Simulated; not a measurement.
# BH₃ (singlet): SPW92, PBE, r2SCAN, PBE0, B3LYP, BHLYP, wB97M-V, B2PLYP over vertical spin and charge gaps and displaced geometries, cc-pVDZ

How well do these functionals follow the top wave-function level for BH₃ (singlet) over vertical spin and charge gaps and displaced geometries?

Computed with an electronic-structure code, Gaussian basis. Level: cc-pVDZ, all electrons in the functionals, frozen cores in the correlation of double hybrids and RPA.

The runs, in order: SPW92, PBE, r2SCAN, PBE0, B3LYP, BHLYP, wB97M-V, B2PLYP, at charge 0, singlet; charge 0, triplet; charge 1, doublet; displaced geometry v1; displaced geometry v2 (not every functional at every point).

21 further runs of the same task are left out: 5 for a known fault of the program, 8 that didn't finish, 8 set aside as unsound or not needed.

### Step 1. The system

The geometry is a PBE0/def2-TZVP stationary point (not a proven minimum).

4 atoms, charge 0, spin multiplicity 1.

Atoms are counted from 1 here; the program's logs count them from 0.

Bond lengths: B1–H2 1.193 Å, B1–H3 1.193 Å, B1–H4 1.193 Å. Angles: H2–B1–H3 120.0°, H2–B1–H4 120.0°, H3–B1–H4 120.0°.

No dispersion term is added; wB97M-V holds VV10 nonlocal correlation. B3LYP takes the VWN-RPA correlation.

The geometry shown and the zero of energy belong to the point charge 0, singlet. The yardstick, FCI, and other wave-function levels (R restricted, U unrestricted, valence and pair active spaces) come from earlier runs.

### Step 2. SPW92, charge 0, singlet

in.yaml reads:

```yaml
crystal:
  periodic: [false, false, false]
  atoms:
    - {symbol: B, position_ang: [0.000000, 0.000000, 0.000000]}
    - {symbol: H, position_ang: [1.193377, 0.014556, -0.000258]}
    - {symbol: H, position_ang: [-0.609294, 1.026213, -0.002837]}
    - {symbol: H, position_ang: [-0.584082, -1.040768, 0.003095]}
basis:
  gaussian: {orbitals: cc-pVDZ}
hamiltonian: {xc: {name: SPW92}}
```

Launch:

```bash
dft run in.yaml --threads 1 --pin off --events-out ev --progress --plain --max-ram 2393MiB
```

Log:

```text
Functional definition: SPW92
  name "SPW92"
  cite "Dirac, Proc. Camb. Phil. Soc. 26, 376 (1930) doi:10.1017/S0305004100016108"
  cite "Slater, Phys. Rev. 81, 385 (1951) doi:10.1103/PhysRev.81.385"
  cite "Perdew & Wang, Phys. Rev. B 45, 13244 (1992) doi:10.1103/PhysRevB.45.13244"
  exchange = slater_x
  correlation = pw_c
328 factors; their error is unknown
mean field evaluation 1: about -713.2749 eV, gradient 1.6e1 eV
mean field evaluation 2: about -713.7456 eV, gradient 1.4e1 eV
mean field evaluation 4: about -714.5006 eV, gradient 2.9e-2 eV
mean field evaluation 8: about -714.4849 eV, gradient 2.7e-4 eV
mean field -714.48489952 eV, -26.2568357622 hartree, gradient 5.2e-6 eV, S^2 0.000000; 0 other end points of the search recorded, 0 dependent functions left out
reference -714.48492355 eV, -26.2568366451 hartree; 4, 4 occupied and 25, 25 virtual orbitals, 328 factors
Total energy: -714.48492355 eV, -26.2568366451 hartree
```

Wall time 0.12 s (1 thread of Arm Neoverse V2, shared host).

### Step 3. SPW92, charge 1, doublet

in.yaml: that of step 2 with these lines changed.

```diff
@@ -9,2 +9,4 @@
   gaussian: {orbitals: cc-pVDZ}
+total_charge: 1
+magnetization: {spin_polarized: true, initial_magnetization: 1}
 hamiltonian: {xc: {name: SPW92}}
```

The command is unchanged.

Log (excerpt; [...] marks lines left out):

```text
Functional definition: SPW92
  name "SPW92"
  cite "Dirac, Proc. Camb. Phil. Soc. 26, 376 (1930) doi:10.1017/S0305004100016108"
  cite "Slater, Phys. Rev. 81, 385 (1951) doi:10.1103/PhysRev.81.385"
  cite "Perdew & Wang, Phys. Rev. B 45, 13244 (1992) doi:10.1103/PhysRevB.45.13244"
[...]
328 factors; their error is unknown
[...]
mean field -701.60919114 eV, -25.7836622066 hartree, gradient 1.4e-5 eV, S^2 0.751817; 4 other end points of the search recorded, 0 dependent functions left out
reference -701.60921453 eV, -25.7836630660 hartree; 4, 3 occupied and 25, 26 virtual orbitals, 328 factors
Total energy: -701.60921453 eV, -25.7836630660 hartree
```

Wall time 0.45 s (1 thread of Arm Neoverse V2, shared host).

From the report: ⟨S²⟩ of the determinant 0.752 (pure doublet: 0.75).

From charge 0, singlet: +1242.3 kJ/mol.

### Step 4. PBE, charge 0, singlet

in.yaml: that of step 3 with these lines changed.

```diff
@@ -9,4 +9,3 @@
   gaussian: {orbitals: cc-pVDZ}
-total_charge: 1
-magnetization: {spin_polarized: true, initial_magnetization: 1}
-hamiltonian: {xc: {name: SPW92}}
+hamiltonian: {xc: {name: PBE}}
+output: {orbitals: {seedname: orbitals}}
```

Launched as before.

Log (excerpt; [...] marks lines left out):

```text
Functional definition: PBE
  name "PBE"
  cite "Perdew, Burke & Ernzerhof, Phys. Rev. Lett. 77, 3865 (1996) doi:10.1103/PhysRevLett.77.3865"
  parent pbe
[...]
328 factors; their error is unknown
[...]
mean field -722.17613969 eV, -26.5394836249 hartree, gradient 7.3e-5 eV, S^2 0.000000; 0 other end points of the search recorded, 0 dependent functions left out
reference -722.17616483 eV, -26.5394845491 hartree; 4, 4 occupied and 25, 25 virtual orbitals, 328 factors
Total energy: -722.17616483 eV, -26.5394845491 hartree
```

It took 0.21 s on 1 thread of Arm Neoverse V2, shared host.

### Step 5. PBE, charge 0, triplet

in.yaml: that of step 4 with these lines changed.

```diff
@@ -9,2 +9,3 @@
   gaussian: {orbitals: cc-pVDZ}
+magnetization: {spin_polarized: true, initial_magnetization: 2}
 hamiltonian: {xc: {name: PBE}}
```

The command is unchanged.

Log (excerpt; [...] marks lines left out):

```text
Functional definition: PBE
  name "PBE"
  cite "Perdew, Burke & Ernzerhof, Phys. Rev. Lett. 77, 3865 (1996) doi:10.1103/PhysRevLett.77.3865"
  parent pbe
[...]
328 factors; their error is unknown
[...]
mean field -717.31769829 eV, -26.3609391969 hartree, gradient 1.5e-5 eV, S^2 2.003332; 5 other end points of the search recorded, 0 dependent functions left out
reference -717.31772706 eV, -26.3609402542 hartree; 5, 3 occupied and 24, 26 virtual orbitals, 328 factors
Total energy: -717.31772706 eV, -26.3609402542 hartree
```

Wall time 1.1 s (1 thread of Arm Neoverse V2, shared host).

From the report: ⟨S²⟩ of the determinant 2.003 (pure triplet: 2.00).

From charge 0, singlet: +468.8 kJ/mol.

### Step 6. PBE, charge 1, doublet

in.yaml: that of step 5 with these lines changed.

```diff
@@ -9,3 +9,4 @@
   gaussian: {orbitals: cc-pVDZ}
-magnetization: {spin_polarized: true, initial_magnetization: 2}
+total_charge: 1
+magnetization: {spin_polarized: true, initial_magnetization: 1}
 hamiltonian: {xc: {name: PBE}}
```

The command is unchanged.

Log (excerpt; [...] marks lines left out):

```text
Functional definition: PBE
  name "PBE"
  cite "Perdew, Burke & Ernzerhof, Phys. Rev. Lett. 77, 3865 (1996) doi:10.1103/PhysRevLett.77.3865"
  parent pbe
[...]
328 factors; their error is unknown
[...]
mean field -709.33577280 eV, -26.0676088454 hartree, gradient 1.6e-5 eV, S^2 0.753594; 4 other end points of the search recorded, 0 dependent functions left out
reference -709.33579837 eV, -26.0676097850 hartree; 4, 3 occupied and 25, 26 virtual orbitals, 328 factors
Total energy: -709.33579837 eV, -26.0676097850 hartree
```

Wall time 0.96 s (1 thread of Arm Neoverse V2, shared host).

From the report: ⟨S²⟩ of the determinant 0.754 (pure doublet: 0.75).

From charge 0, singlet: +1238.9 kJ/mol.

### Step 7. PBE, displaced geometry v1

in.yaml reads:

```yaml
crystal:
  periodic: [false, false, false]
  atoms:
    - {symbol: B, position_ang: [0.000681, -0.000538, 0.006476]}
    - {symbol: H, position_ang: [1.193225, -0.002124, -0.004935]}
    - {symbol: H, position_ang: [-0.561482, 1.068843, -0.050128]}
    - {symbol: H, position_ang: [-0.639047, -1.060952, -0.014393]}
basis:
  gaussian: {orbitals: cc-pVDZ}
hamiltonian: {xc: {name: PBE}}
output: {orbitals: {seedname: orbitals}}
```

The command is unchanged.

Log (excerpt; [...] marks lines left out):

```text
Functional definition: PBE
  name "PBE"
  cite "Perdew, Burke & Ernzerhof, Phys. Rev. Lett. 77, 3865 (1996) doi:10.1103/PhysRevLett.77.3865"
  parent pbe
[...]
328 factors; their error is unknown
[...]
mean field -722.17060917 eV, -26.5392803822 hartree, gradient 3.3e-5 eV, S^2 0.000000; 0 other end points of the search recorded, 0 dependent functions left out
reference -722.17063440 eV, -26.5392813093 hartree; 4, 4 occupied and 25, 25 virtual orbitals, 328 factors
Total energy: -722.17063440 eV, -26.5392813093 hartree
```

Run time: 0.21 s. Hardware: 1 thread of Arm Neoverse V2, shared host.

From charge 0, singlet: +0.5 kJ/mol.

### Step 8. PBE, displaced geometry v2

in.yaml reads:

```yaml
crystal:
  periodic: [false, false, false]
  atoms:
    - {symbol: B, position_ang: [0.018816, 0.006921, -0.002669]}
    - {symbol: H, position_ang: [1.047319, 0.029851, 0.008667]}
    - {symbol: H, position_ang: [-0.678731, 1.009084, -0.002093]}
    - {symbol: H, position_ang: [-0.570411, -1.113167, 0.022054]}
basis:
  gaussian: {orbitals: cc-pVDZ}
hamiltonian: {xc: {name: PBE}}
output: {orbitals: {seedname: orbitals}}
```

Same command.

Log (excerpt; [...] marks lines left out):

```text
Functional definition: PBE
  name "PBE"
  cite "Perdew, Burke & Ernzerhof, Phys. Rev. Lett. 77, 3865 (1996) doi:10.1103/PhysRevLett.77.3865"
  parent pbe
[...]
328 factors; their error is unknown
[...]
mean field -721.62226087 eV, -26.5191289540 hartree, gradient 4.9e-5 eV, S^2 0.000000; 0 other end points of the search recorded, 0 dependent functions left out
reference -721.62228578 eV, -26.5191298692 hartree; 4, 4 occupied and 25, 25 virtual orbitals, 328 factors
Total energy: -721.62228578 eV, -26.5191298692 hartree
```

Run time: 0.21 s. Hardware: 1 thread of Arm Neoverse V2, shared host.

From charge 0, singlet: +53.4 kJ/mol.

### Step 9. r2SCAN, charge 0, singlet

in.yaml reads:

```yaml
crystal:
  periodic: [false, false, false]
  atoms:
    - {symbol: B, position_ang: [0.000000, 0.000000, 0.000000]}
    - {symbol: H, position_ang: [1.193377, 0.014556, -0.000258]}
    - {symbol: H, position_ang: [-0.609294, 1.026213, -0.002837]}
    - {symbol: H, position_ang: [-0.584082, -1.040768, 0.003095]}
basis:
  gaussian: {orbitals: cc-pVDZ}
hamiltonian: {xc: {name: r2SCAN}}
```

Launched as before.

Log (excerpt; [...] marks lines left out):

```text
Functional definition: r2SCAN
  name "r2SCAN"
  cite "Furness, Kaplan, Ning, Perdew & Sun, J. Phys. Chem. Lett. 11, 8208 (2020) doi:10.1021/acs.jpclett.0c02405"
  cite "Furness, Kaplan, Ning, Perdew & Sun, J. Phys. Chem. Lett. 11, 9248 (2020) doi:10.1021/acs.jpclett.0c03077"
  parent r2scan
[...]
328 factors; their error is unknown
[...]
mean field -723.12535006 eV, -26.5743664629 hartree, gradient 6.5e-6 eV, S^2 0.000000; 0 other end points of the search recorded, 0 dependent functions left out
reference -723.12535731 eV, -26.5743667292 hartree; 4, 4 occupied and 25, 25 virtual orbitals, 328 factors
Total energy: -723.12535731 eV, -26.5743667292 hartree
```

It took 0.51 s on 1 thread of Arm Neoverse V2, shared host.

### Step 10. r2SCAN, charge 0, triplet

in.yaml: that of step 9 with these lines changed.

```diff
@@ -9,2 +9,3 @@
   gaussian: {orbitals: cc-pVDZ}
+magnetization: {spin_polarized: true, initial_magnetization: 2}
 hamiltonian: {xc: {name: r2SCAN}}
```

Same command.

Log (excerpt; [...] marks lines left out):

```text
Functional definition: r2SCAN
  name "r2SCAN"
  cite "Furness, Kaplan, Ning, Perdew & Sun, J. Phys. Chem. Lett. 11, 8208 (2020) doi:10.1021/acs.jpclett.0c02405"
  cite "Furness, Kaplan, Ning, Perdew & Sun, J. Phys. Chem. Lett. 11, 9248 (2020) doi:10.1021/acs.jpclett.0c03077"
  parent r2scan
[...]
328 factors; their error is unknown
[...]
mean field -718.23784602 eV, -26.3947540022 hartree, gradient 3.1e-5 eV, S^2 2.007242; 5 other end points of the search recorded, 0 dependent functions left out
reference -718.23785488 eV, -26.3947543279 hartree; 5, 3 occupied and 24, 26 virtual orbitals, 328 factors
Total energy: -718.23785488 eV, -26.3947543279 hartree
```

Run time: 2.8 s. Hardware: 1 thread of Arm Neoverse V2, shared host.

From the report: ⟨S²⟩ of the determinant 2.007 (pure triplet: 2.00).

From charge 0, singlet: +471.6 kJ/mol.

### Step 11. r2SCAN, charge 1, doublet

in.yaml: that of step 10 with these lines changed.

```diff
@@ -9,3 +9,5 @@
   gaussian: {orbitals: cc-pVDZ}
-magnetization: {spin_polarized: true, initial_magnetization: 2}
+total_charge: 1
+magnetization: {spin_polarized: true, initial_magnetization: 1}
 hamiltonian: {xc: {name: r2SCAN}}
+output: {forces: true}
```

Same command.

Log:

```text
Functional definition: r2SCAN
  name "r2SCAN"
  cite "Furness, Kaplan, Ning, Perdew & Sun, J. Phys. Chem. Lett. 11, 8208 (2020) doi:10.1021/acs.jpclett.0c02405"
  cite "Furness, Kaplan, Ning, Perdew & Sun, J. Phys. Chem. Lett. 11, 9248 (2020) doi:10.1021/acs.jpclett.0c03077"
  parent r2scan
  parameter k0 = 0.174
  parameter k1 = 0.065
  parameter a1 = 4.9479
  exchange = r2scan_x(k0 = k0, k1 = k1, a1 = a1)
  correlation = r2scan_c
328 factors; their error is unknown
mean field evaluation 1: about -709.4382 eV, gradient 9.6e0 eV
mean field evaluation 2: about -709.2337 eV, gradient 1.1e1 eV
mean field evaluation 4: about -710.1650 eV, gradient 2.5e0 eV
mean field evaluation 8: about -710.2338 eV, gradient 1.6e-1 eV
mean field evaluation 16: about -710.2178 eV, gradient 5.6e-4 eV
mean field evaluation 32: about -710.1624 eV, gradient 1.0e-5 eV
mean field -710.21786431 eV, -26.1000251105 hartree, gradient 6.2e-6 eV, S^2 0.757389; 5 other end points of the search recorded, 0 dependent functions left out
the calculation of the forces begins
reference -710.21787249 eV, -26.1000254110 hartree; 4, 3 occupied and 25, 26 virtual orbitals, 328 factors
WARN: the results are in doubt because the forces break the atoms' symmetry
Total energy: -710.21787249 eV, -26.1000254110 hartree
Atom 0 at     0.000000     0.000000     0.000000 Å, force     2.566469    -4.321221     0.011946 eV/Å
Atom 1 at     1.193377     0.014556    -0.000258 Å, force     1.004592     1.741110    -0.005183 eV/Å
Atom 2 at    -0.609294     1.026213    -0.002837 Å, force    -1.561092     2.628972    -0.007268 eV/Å
Atom 3 at    -0.584082    -1.040768     0.003095 Å, force    -2.009969    -0.048862     0.000504 eV/Å
Dipole moment:    -0.076723     0.129175    -0.000357 e Å
In doubt: the forces break the atoms' symmetry
```

It took 2.9 s on 1 thread of Arm Neoverse V2, shared host.

From the report: ⟨S²⟩ of the determinant 0.757 (pure doublet: 0.75). Mind the lines of doubt at the end of the log.

From charge 0, singlet: +1245.4 kJ/mol.

### Step 12. r2SCAN, displaced geometry v1

in.yaml reads:

```yaml
crystal:
  periodic: [false, false, false]
  atoms:
    - {symbol: B, position_ang: [0.000681, -0.000538, 0.006476]}
    - {symbol: H, position_ang: [1.193225, -0.002124, -0.004935]}
    - {symbol: H, position_ang: [-0.561482, 1.068843, -0.050128]}
    - {symbol: H, position_ang: [-0.639047, -1.060952, -0.014393]}
basis:
  gaussian: {orbitals: cc-pVDZ}
hamiltonian: {xc: {name: r2SCAN}}
```

The command is unchanged.

Log (excerpt; [...] marks lines left out):

```text
Functional definition: r2SCAN
  name "r2SCAN"
  cite "Furness, Kaplan, Ning, Perdew & Sun, J. Phys. Chem. Lett. 11, 8208 (2020) doi:10.1021/acs.jpclett.0c02405"
  cite "Furness, Kaplan, Ning, Perdew & Sun, J. Phys. Chem. Lett. 11, 9248 (2020) doi:10.1021/acs.jpclett.0c03077"
  parent r2scan
[...]
328 factors; their error is unknown
[...]
mean field -723.10697621 eV, -26.5736912362 hartree, gradient 2.7e-5 eV, S^2 0.000000; 0 other end points of the search recorded, 0 dependent functions left out
reference -723.10698344 eV, -26.5736915021 hartree; 4, 4 occupied and 25, 25 virtual orbitals, 328 factors
Total energy: -723.10698344 eV, -26.5736915021 hartree
```

It took 0.51 s on 1 thread of Arm Neoverse V2, shared host.

From charge 0, singlet: +1.8 kJ/mol.

### Step 13. r2SCAN, displaced geometry v2

in.yaml reads:

```yaml
crystal:
  periodic: [false, false, false]
  atoms:
    - {symbol: B, position_ang: [0.018816, 0.006921, -0.002669]}
    - {symbol: H, position_ang: [1.047319, 0.029851, 0.008667]}
    - {symbol: H, position_ang: [-0.678731, 1.009084, -0.002093]}
    - {symbol: H, position_ang: [-0.570411, -1.113167, 0.022054]}
basis:
  gaussian: {orbitals: cc-pVDZ}
hamiltonian: {xc: {name: r2SCAN}}
```

Same command.

Log (excerpt; [...] marks lines left out):

```text
Functional definition: r2SCAN
  name "r2SCAN"
  cite "Furness, Kaplan, Ning, Perdew & Sun, J. Phys. Chem. Lett. 11, 8208 (2020) doi:10.1021/acs.jpclett.0c02405"
  cite "Furness, Kaplan, Ning, Perdew & Sun, J. Phys. Chem. Lett. 11, 9248 (2020) doi:10.1021/acs.jpclett.0c03077"
  parent r2scan
[...]
328 factors; their error is unknown
[...]
mean field -722.58251826 eV, -26.5544177620 hartree, gradient 4.3e-5 eV, S^2 0.000000; 0 other end points of the search recorded, 0 dependent functions left out
reference -722.58252553 eV, -26.5544180290 hartree; 4, 4 occupied and 25, 25 virtual orbitals, 328 factors
Total energy: -722.58252553 eV, -26.5544180290 hartree
```

Wall time 0.51 s (1 thread of Arm Neoverse V2, shared host).

From charge 0, singlet: +52.4 kJ/mol.

### Step 14. PBE0, charge 0, singlet

in.yaml reads:

```yaml
crystal:
  periodic: [false, false, false]
  atoms:
    - {symbol: B, position_ang: [0.000000, 0.000000, 0.000000]}
    - {symbol: H, position_ang: [1.193377, 0.014556, -0.000258]}
    - {symbol: H, position_ang: [-0.609294, 1.026213, -0.002837]}
    - {symbol: H, position_ang: [-0.584082, -1.040768, 0.003095]}
basis:
  gaussian: {orbitals: cc-pVDZ}
hamiltonian: {xc: {name: PBE0}}
output: {orbitals: {seedname: orbitals}}
```

Launched as before.

Log (excerpt; [...] marks lines left out):

```text
Functional definition: PBE0
  name "PBE0"
  cite "Adamo & Barone, J. Chem. Phys. 110, 6158 (1999) doi:10.1063/1.478522"
  cite "Perdew, Burke & Ernzerhof, Phys. Rev. Lett. 77, 3865 (1996) doi:10.1103/PhysRevLett.77.3865"
  parent pbe
[...]
328 factors; their error is unknown
[...]
mean field -722.60205062 eV, -26.5551355631 hartree, gradient 3.6e-5 eV, S^2 0.000000; 0 other end points of the search recorded, 0 dependent functions left out
reference -722.60206953 eV, -26.5551362578 hartree; 4, 4 occupied and 25, 25 virtual orbitals, 328 factors
Total energy: -722.60206953 eV, -26.5551362578 hartree
```

Wall time 0.18 s (1 thread of Arm Neoverse V2, shared host).

### Step 15. PBE0, charge 0, triplet

in.yaml: that of step 14 with these lines changed.

```diff
@@ -9,2 +9,3 @@
   gaussian: {orbitals: cc-pVDZ}
+magnetization: {spin_polarized: true, initial_magnetization: 2}
 hamiltonian: {xc: {name: PBE0}}
```

Same command.

Log (excerpt; [...] marks lines left out):

```text
Functional definition: PBE0
  name "PBE0"
  cite "Adamo & Barone, J. Chem. Phys. 110, 6158 (1999) doi:10.1063/1.478522"
  cite "Perdew, Burke & Ernzerhof, Phys. Rev. Lett. 77, 3865 (1996) doi:10.1103/PhysRevLett.77.3865"
  parent pbe
[...]
328 factors; their error is unknown
[...]
mean field -717.51934625 eV, -26.3683496228 hartree, gradient 2.0e-6 eV, S^2 2.004632; 1 other end points of the search recorded, 0 dependent functions left out
reference -717.51936788 eV, -26.3683504177 hartree; 5, 3 occupied and 24, 26 virtual orbitals, 328 factors
Total energy: -717.51936788 eV, -26.3683504177 hartree
```

It took 0.75 s on 1 thread of Arm Neoverse V2, shared host.

From the report: ⟨S²⟩ of the determinant 2.005 (pure triplet: 2.00).

From charge 0, singlet: +490.4 kJ/mol.

### Step 16. PBE0, charge 1, doublet

in.yaml: that of step 15 with these lines changed.

```diff
@@ -9,4 +9,5 @@
   gaussian: {orbitals: cc-pVDZ}
-magnetization: {spin_polarized: true, initial_magnetization: 2}
+total_charge: 1
+magnetization: {spin_polarized: true, initial_magnetization: 1}
 hamiltonian: {xc: {name: PBE0}}
-output: {orbitals: {seedname: orbitals}}
+output: {forces: true, orbitals: {seedname: orbitals}}
```

Launched as before.

Log:

```text
Functional definition: PBE0
  name "PBE0"
  cite "Adamo & Barone, J. Chem. Phys. 110, 6158 (1999) doi:10.1063/1.478522"
  cite "Perdew, Burke & Ernzerhof, Phys. Rev. Lett. 77, 3865 (1996) doi:10.1103/PhysRevLett.77.3865"
  parent pbe
  parameter a = 0.25
  parameter kappa = 0.804
  parameter beta = 0.06672455060314922
  exchange = (1 - a)*pbe_x(kappa = kappa, mu = beta*pi^2/3) + a*exact_x
  correlation = pbe_c(beta = beta)
259 factors; integrals over basis functions are off by at most 1.2e-3 eV
mean field evaluation 1: about -708.9617 eV, gradient 8.7e0 eV
mean field evaluation 2: about -709.5042 eV, gradient 3.1e0 eV
mean field evaluation 4: about -709.5775 eV, gradient 1.2e-1 eV
mean field evaluation 8: about -709.5764 eV, gradient 1.8e-3 eV
mean field evaluation 16: about -709.5833 eV, gradient 3.9e-1 eV
mean field evaluation 32: about -709.5777 eV, gradient 7.7e-4 eV
mean field -709.60245800 eV, -26.0774093458 hartree, gradient 1.7e-6 eV, S^2 0.756178; 6 other end points of the search recorded, 0 dependent functions left out
the calculation of the forces begins
reference -709.60247718 eV, -26.0774100504 hartree; 4, 3 occupied and 25, 26 virtual orbitals, 259 factors
Total energy: -709.60247718 eV, -26.0774100504 hartree
Atom 0 at     0.000000     0.000000     0.000000 Å, force    -5.190783    -0.063312     0.001122 eV/Å
Atom 1 at     1.193377     0.014556    -0.000258 Å, force     3.229087     0.039385    -0.000698 eV/Å
Atom 2 at    -0.609294     1.026213    -0.002837 Å, force     0.959938     1.726269    -0.005132 eV/Å
Atom 3 at    -0.584082    -1.040768     0.003095 Å, force     1.001758    -1.702342     0.004708 eV/Å
Dipole moment:     0.164393     0.002005    -0.000036 e Å
```

Wall time 1.3 s (1 thread of Arm Neoverse V2, shared host).

From the report: ⟨S²⟩ of the determinant 0.756 (pure doublet: 0.75).

From charge 0, singlet: +1254.3 kJ/mol.

### Step 17. PBE0, displaced geometry v1

in.yaml reads:

```yaml
crystal:
  periodic: [false, false, false]
  atoms:
    - {symbol: B, position_ang: [0.000681, -0.000538, 0.006476]}
    - {symbol: H, position_ang: [1.193225, -0.002124, -0.004935]}
    - {symbol: H, position_ang: [-0.561482, 1.068843, -0.050128]}
    - {symbol: H, position_ang: [-0.639047, -1.060952, -0.014393]}
basis:
  gaussian: {orbitals: cc-pVDZ}
hamiltonian: {xc: {name: PBE0}}
output: {orbitals: {seedname: orbitals}}
```

Launched as before.

Log (excerpt; [...] marks lines left out):

```text
Functional definition: PBE0
  name "PBE0"
  cite "Adamo & Barone, J. Chem. Phys. 110, 6158 (1999) doi:10.1063/1.478522"
  cite "Perdew, Burke & Ernzerhof, Phys. Rev. Lett. 77, 3865 (1996) doi:10.1103/PhysRevLett.77.3865"
  parent pbe
[...]
328 factors; their error is unknown
[...]
mean field -722.58536275 eV, -26.5545222949 hartree, gradient 9.1e-6 eV, S^2 0.000000; 0 other end points of the search recorded, 0 dependent functions left out
reference -722.58538173 eV, -26.5545229925 hartree; 4, 4 occupied and 25, 25 virtual orbitals, 328 factors
Total energy: -722.58538173 eV, -26.5545229925 hartree
```

Wall time 0.21 s (1 thread of Arm Neoverse V2, shared host).

From charge 0, singlet: +1.6 kJ/mol.

(Part 1 of 3 ends here.)
